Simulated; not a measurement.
**Computed properties of SrTiO₃**

SrTiO3:
```cif
data_O3SrTi
_chemical_formula_sum 'Sr1 Ti1 O3'
_space_group_name_H-M_alt 'Pm-3m'
_space_group_IT_number 221
_space_group_name_Hall '-P 4 2 3'
_cell_length_a 3.89468
_cell_length_b 3.89468
_cell_length_c 3.89468
_cell_angle_alpha 90.000
_cell_angle_beta 90.000
_cell_angle_gamma 90.000
loop_
_atom_site_label
_atom_site_type_symbol
_atom_site_symmetry_multiplicity
_atom_site_Wyckoff_symbol
_atom_site_fract_x
_atom_site_fract_y
_atom_site_fract_z
_atom_site_occupancy
Sr1 Sr 1 a 0.00000 0.00000 0.00000 1
Ti1 Ti 1 b 0.50000 0.50000 0.50000 1
O1 O 3 c 0.00000 0.50000 0.50000 1
```

Space group Pm-3m (No. 221), cubic perovskite; conventional cell a = b = c = 3.8947 Å, α = β = γ = 90.00°.

Method: plane-wave PAW HSE06. Geometry: relaxed at this level of theory. Other levels are named where they apply.

**Cell and energy**

```
Property             Result
---------------  ----------
Volume per atom    11.82 Å³
Density          5.16 g/cm³
```

**Electronic structure**

```
Property                                                                                           Value
----------------------------------------  --------------------------------------------------------------
Band gap                                                                              3.36 eV (indirect)
Valence-band maximum                                                                                at R
Conduction-band minimum                                                                             at Γ
Smallest direct gap on the standard path                                                         3.72 eV
Gap with spin–orbit coupling              3.33 eV (at the special points and the edges found without it)
```

**Mechanics**

```
Item                                  Value
----------------------------------  -------
Bulk modulus (Birch–Murnaghan fit)  194 GPa
Pressure derivative B′                  4.3
```

**Charges**

```
Item                                  Result
-------------  -----------------------------
Bader charges  Sr +1.64, Ti +2.42, O -1.35 e
```

Measured values beside these (the calculation is for a static lattice, so differences also hold thermal and zero-point effects unless the basis says static lattice):

| quantity | measured | HSE06 | basis and source |
|---|---|---|---|
| gap (eV) | 3.59 | 3.36 (3.33 with spin–orbit coupling) | indirect; static lattice; as given in Anna Miglio, Véronique Brousseau-Couture, Emile Godbout et al., npj Computational Materials (2020), arXiv:2011.12765 |
| a (Å) | 3.890 | 3.895 | 0 K or low temperature; 0 K; cubic phase extrapolated to 0 K; as given in D. I. Bilc, R. Orlando, R. Shaltaf et al., Physical Review B (2008), arXiv:0805.0753 |

Symmetry was held in the HSE06 relaxation. The run is not spin-polarised. The hybrid was solved on a coarse mesh, the path and, where they were found, the r²SCAN edge points; its band edges are the extreme levels among these. Spin–orbit coupling is left out wherever it is not named.

Potentials: the earlier of the program's two PAW sets. The files were generated under PBE; for other functionals the program regenerates the frozen cores, and for LDA and PBEsol the local potential too.
